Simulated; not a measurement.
# BNH (doublet): the correlation ladder, cc-pVDZ, part 2 of 2

Gaussian basis; cc-pVDZ, core rule «outside noble gas», up to 2 orbitals frozen.

**9. CCSDTQ on ROHF**

in.yaml

```yaml
crystal:
  periodic: [false, false, false]
  atoms:
    - {symbol: B, position_ang: [0.000000, 0.000000, 0.043923]}
    - {symbol: N, position_ang: [0.000000, 0.000000, -1.261739]}
    - {symbol: H, position_ang: [0.000000, 0.000000, 1.217815]}
basis:
  gaussian: {orbitals: cc-pVDZ}
magnetization: {spin_polarized: false, initial_magnetization: 1}
correlation: {method: ccsdtq, electrons: outside_noble_gas}
```

Started as:

```console
> dft run in.yaml --threads 2 --pin off --events-out ev --progress --plain --max-ram 16896MiB --backend cuda --devices 0, --max-vram 18GiB
```

The program printed, shortened:

```text
Functional definition: HF
  name "HF"
  cite "Fock, Z. Phys. 61, 126 (1930) doi:10.1007/BF01340294"
  parent pbe
[...]
575 factors; integrals over basis functions are off by at most 1.9e-7 eV
[...]
mean field -2167.04489306 eV, -79.6374309440 hartree, gradient 3.1e-6 eV, S^2 0.750000; 6 other end points of the search recorded, 0 dependent functions left out
[...]
determinant -2167.04489306 eV, -79.6374309440 hartree, with singles and doubles -2173.22980106 eV, -79.8647221208 hartree
determinant -2165.63078553 eV, -79.5854634509 hartree, with singles and doubles -2172.24448386 eV, -79.8285123816 hartree
2 core orbitals not correlated: weight in the atoms' cores, before any rotation towards them, 1.000 or more for the frozen orbitals, at most 0.000 for the correlated occupied ones
reference -2167.04489306 eV, -79.6374309440 hartree; 5, 4 occupied and 26, 27 virtual orbitals, 575 factors
second order -5.50421800 eV of doubles, -0.04844619 eV of singles
cycle   1  -5.91690731 eV  change   -3.6e-1 eV  update   8.2e-2
[...]
cycle  19  -6.43647599 eV  change    6.3e-8 eV  update   7.2e-7
Total energy: -2173.48136905 eV, -79.8739670739 hartree
```

Run time: 35 s. Hardware: 1 × H100 (card shared with other runs) with 2 threads of AMD EPYC 7R13, shared host; peak host memory 0.87 GiB.

From the report: correlation -6.4365 eV; T1 0.021; largest double amplitude 0.11.

**10. CCSDTQ on UHF**

Changes to in.yaml since step 9:

```diff
@@ -8,3 +8,3 @@
   gaussian: {orbitals: cc-pVDZ}
-magnetization: {spin_polarized: false, initial_magnetization: 1}
+magnetization: {spin_polarized: true, initial_magnetization: 1}
 correlation: {method: ccsdtq, electrons: outside_noble_gas}
```

Launched as before.

The program printed, shortened:

```text
Functional definition: HF
  name "HF"
  cite "Fock, Z. Phys. 61, 126 (1930) doi:10.1007/BF01340294"
  parent pbe
[...]
575 factors; integrals over basis functions are off by at most 1.9e-7 eV
[...]
mean field -2167.12968671 eV, -79.6405470534 hartree, gradient 2.7e-6 eV, S^2 0.783173; 10 other end points of the search recorded, 0 dependent functions left out
determinant -2167.12968671 eV, -79.6405470534 hartree, with singles and doubles -2173.23278071 eV, -79.8648316211 hartree
determinant -2165.89704960 eV, -79.5952484751 hartree, with singles and doubles -2172.24587771 eV, -79.8285636046 hartree
2 core orbitals not correlated: weight in the atoms' cores, before any rotation towards them, 1.000 or more for the frozen orbitals, at most 0.000 for the correlated occupied ones
reference -2167.12968671 eV, -79.6405470534 hartree; 5, 4 occupied and 26, 27 virtual orbitals, 575 factors
second order -5.42171051 eV of doubles, -0.00000000 eV of singles
cycle   1  -5.80682847 eV  change   -3.9e-1 eV  update   8.3e-2
[...]
cycle  19  -6.35202274 eV  change    1.5e-7 eV  update   9.8e-7
Total energy: -2173.48170946 eV, -79.8739795837 hartree
```

It took 25 s on 1 × H100 (card shared with other runs) with 2 threads of AMD EPYC 7R13, shared host; peak host memory 0.89 GiB.

From the report: ⟨S²⟩ of the determinant 0.783 (pure doublet: 0.75); correlation -6.3520 eV; T1 0.026; largest double amplitude 0.11.

**11. CASSCF and MRCISD+Q, 9 electrons in 9 orbitals**

in.yaml

```yaml
crystal:
  periodic: [false, false, false]
  atoms:
    - {symbol: B, position_ang: [0.000000, 0.000000, 0.043923]}
    - {symbol: N, position_ang: [0.000000, 0.000000, -1.261739]}
    - {symbol: H, position_ang: [0.000000, 0.000000, 1.217815]}
basis:
  gaussian: {orbitals: cc-pVDZ}
magnetization: {spin_polarized: false, initial_magnetization: 1}
correlation: {method: fic_mrcisd_q, electrons: outside_noble_gas, active_space: {window: {electrons: 9, orbitals: 9}, shells: [{species: B, l: s, shell: 2}, {species: B, l: p, shell: 2}, {species: H, l: s, shell: 1}, {species: "N", l: s, shell: 2}, {species: "N", l: p, shell: 2}]}}
```

Started as:

```console
> dft run in.yaml --threads 1 --pin off --events-out ev --progress --plain --max-ram 2816MiB --backend cpu
```

The program printed, shortened:

```text
Functional definition: HF
  name "HF"
  cite "Fock, Z. Phys. 61, 126 (1930) doi:10.1007/BF01340294"
  parent pbe
[...]
575 factors; integrals over basis functions are off by at most 1.9e-7 eV
[...]
mean field -2167.04489306 eV, -79.6374309440 hartree, gradient 3.1e-6 eV, S^2 0.750000; 6 other end points of the search recorded, 0 dependent functions left out
reference -2167.04489306 eV, -79.6374309440 hartree; 7, 6 occupied and 26, 27 virtual orbitals, 575 factors
state -2169.86476975 eV, -79.7410595012 hartree
contracted CI cycle   1: correlation 0.00000000 eV, 0.0000000000 hartree, residual 1.73e1 eV
contracted CI cycle   2: correlation -3.31439207 eV, -0.1218016619 hartree, residual 3.36e0 eV
contracted CI cycle   3: correlation -3.44232046 eV, -0.1265029436 hartree, residual 7.20e-1 eV
contracted CI cycle   4: correlation -3.44875815 eV, -0.1267395243 hartree, residual 1.79e-1 eV
contracted CI cycle   5: correlation -3.44913030 eV, -0.1267532007 hartree, residual 4.31e-2 eV
contracted CI cycle   6: correlation -3.44915159 eV, -0.1267539830 hartree, residual 1.12e-2 eV
contracted CI cycle   7: correlation -3.44915307 eV, -0.1267540373 hartree, residual 2.93e-3 eV
contracted CI cycle   8: correlation -3.44915317 eV, -0.1267540410 hartree, residual 6.78e-4 eV
state -2169.86476975 eV, -79.7410595012 hartree; corrected -2173.47599268 eV, -79.8737694959 hartree
Total energy: -2173.47599268 eV, -79.8737694959 hartree
Checks for a lower state left out: starts, orbital_swaps
```

It took 4.3 s on 1 thread of AMD EPYC 7R13, shared host; peak memory 0.39 GiB.

From the report: 3,960 determinants; active occupations 1.99, 1.98, 1.97, 1.94, 0.99, 0.06, 0.03, 0.03, 0.01.

**12. CASSCF and NEVPT2, 9 electrons in 9 orbitals**

in.yaml

```yaml
crystal:
  periodic: [false, false, false]
  atoms:
    - {symbol: B, position_ang: [0.000000, 0.000000, 0.043923]}
    - {symbol: N, position_ang: [0.000000, 0.000000, -1.261739]}
    - {symbol: H, position_ang: [0.000000, 0.000000, 1.217815]}
basis:
  gaussian: {orbitals: cc-pVDZ}
magnetization: {spin_polarized: false, initial_magnetization: 1}
correlation: {method: sc_nevpt2, electrons: outside_noble_gas, active_space: {window: {electrons: 9, orbitals: 9}, shells: [{species: B, l: s, shell: 2}, {species: B, l: p, shell: 2}, {species: H, l: s, shell: 1}, {species: "N", l: s, shell: 2}, {species: "N", l: p, shell: 2}]}}
```

Same command.

The program printed:

```text
Functional definition: HF
  name "HF"
  cite "Fock, Z. Phys. 61, 126 (1930) doi:10.1007/BF01340294"
  parent pbe
  exchange = exact_x
  correlation = 0
575 factors; integrals over basis functions are off by at most 1.9e-7 eV
mean field evaluation 1: about -2165.5477 eV, gradient 2.1e1 eV
mean field evaluation 2: about -2165.5491 eV, gradient 2.1e1 eV
mean field evaluation 4: about -2167.0002 eV, gradient 2.6e0 eV
mean field evaluation 8: about -2167.0449 eV, gradient 3.6e-3 eV
mean field evaluation 16: about -2167.0449 eV, gradient 2.7e-6 eV
mean field evaluation 32: about -2165.6308 eV, gradient 1.4e-4 eV
mean field -2167.04489306 eV, -79.6374309440 hartree, gradient 3.1e-6 eV, S^2 0.750000; 6 other end points of the search recorded, 0 dependent functions left out
reference -2167.04489306 eV, -79.6374309440 hartree; 7, 6 occupied and 26, 27 virtual orbitals, 575 factors
state -2169.86476975 eV, -79.7410595012 hartree
state -2169.86476975 eV, -79.7410595012 hartree; corrected -2172.71788877 eV, -79.8459096914 hartree
Total energy: -2172.71788877 eV, -79.8459096914 hartree
Checks for a lower state left out: starts, orbital_swaps
```

Run time: 2.5 s. Hardware: 1 thread of AMD EPYC 7R13, shared host.

From the report: 3,960 determinants; active occupations 1.99, 1.98, 1.97, 1.94, 0.99, 0.06, 0.03, 0.03, 0.01.

**13. Natural occupations**

Natural occupations of the CASSCF valence state about the gap (report; correlated orbitals 1 to 9): 1.988, 1.980, 1.974, 1.941, 0.987, 0.061, 0.029, 0.027, 0.013. The count of effectively unpaired electrons, Σ n²(2 − n)², is 1.04; a single determinant of this spin has 1.

**14. Misses and costs**

The yardstick is UCCSDTQ, where the cluster series has nearly closed. Rows without a time come out of other runs: HF, MP2 and CCSD of CCSD(T), CCSDT of CCSDT(Q), CASSCF and MRCISD of the multireference runs. The times of RCCSD(T), UCCSD(T) include forces.

Differences are taken before rounding.

| method | energy from the lowest RHF (kJ/mol) | from UCCSDTQ (kJ/mol) | time |
| --- | --- | --- | --- |
| RHF | 0.0 | +621.1 |  |
| UHF | -8.2 | +612.9 |  |
| RMP2 | -535.8 | +85.3 |  |
| UMP2 | -531.3 | +89.8 |  |
| CISD | -561.7 | +59.4 | 1 s |
| RCCSD | -596.8 | +24.2 |  |
| UCCSD | -597.2 | +23.9 |  |
| RCCSD(T) | -616.8 | +4.3 | 1.6 s |
| UCCSD(T) | -616.6 | +4.4 | 1.9 s |
| BCCD(T) | -616.4 | +4.7 | 1.4 s |
| RCCSDT | -619.3 | +1.7 |  |
| UCCSDT | -619.4 | +1.7 |  |
| RCCSDT(Q) | -621.0 | 0.0 | 6.5 s |
| UCCSDT(Q) | -621.3 | -0.2 | 7 s |
| RCCSDTQ | -621.0 | 0.0 | 35 s (GPU) |
| UCCSDTQ | -621.1 | 0 | 25 s (GPU) |
| CASSCF valence | -272.1 | +349.0 |  |
| NEVPT2 valence | -547.4 | +73.7 | 2.5 s |
| MRCISD valence | -604.9 | +16.2 |  |
| MRCISD+Q valence | -620.5 | +0.6 | 4.3 s |

Some runs used a GPU and others CPU threads alone; cost is compared among the CPU runs only.

Among the levels timed on like hardware, those that no quicker one beats, quickest first: CISD (1 s, +59.4 kJ/mol); BCCD(T) (1.4 s, +4.7 kJ/mol); RCCSD(T) (1.6 s, +4.3 kJ/mol); MRCISD+Q valence (4.3 s, +0.6 kJ/mol); RCCSDT(Q) (6.5 s, 0.0 kJ/mol).

With the free atoms at the same levels and basis (separate runs), the atomisation energy is 8.334 eV at UCCSDTQ, 8.306 eV at RCCSD(T), 8.302 eV at UCCSD(T), 6.072 eV at RHF.

**15. Outcome**

This closing draws on all 2 parts.

```
                         quantity                                                            value
     UCCSDTQ below the RHF energy                                                       -6.4368 eV
                RMP2 from UCCSDTQ                                                     +85.3 kJ/mol
                UMP2 from UCCSDTQ                                                     +89.8 kJ/mol
               RCCSD from UCCSDTQ                                                     +24.2 kJ/mol
            RCCSD(T) from UCCSDTQ                                                      +4.3 kJ/mol
            UCCSD(T) from UCCSDTQ                                                      +4.4 kJ/mol
           RCCSDT(Q) from UCCSDTQ                                                       0.0 kJ/mol
           UCCSDT(Q) from UCCSDTQ                                                      -0.2 kJ/mol
      NEVPT2 valence from UCCSDTQ                                                     +73.7 kJ/mol
    MRCISD+Q valence from UCCSDTQ                                                      +0.6 kJ/mol
levels within 1 kcal/mol (43 meV)  RCCSDT, UCCSDT, RCCSDT(Q), UCCSDT(Q), RCCSDTQ, MRCISD+Q valence
                    T1 diagnostic                                                            0.022
   effectively unpaired electrons                                                             1.04
```

In words: RCCSD(T) lands +4.3 kJ/mol from the yardstick (0.7 % of the correlation energy). One determinant dominates. Of the multireference levels listed MRCISD+Q valence comes nearest in total energy (+0.6 kJ/mol), which doesn't show that its space is the better one. These misses are within one basis, not against nature; the frozen cores of restricted and unrestricted runs differ, which can shift their rows.

For cost: RCCSDT(Q) gets within 0.0 kJ/mol in 6.5 s; the quickest level in the cost chart, CISD, takes 1 s and misses by 59.4 kJ/mol.
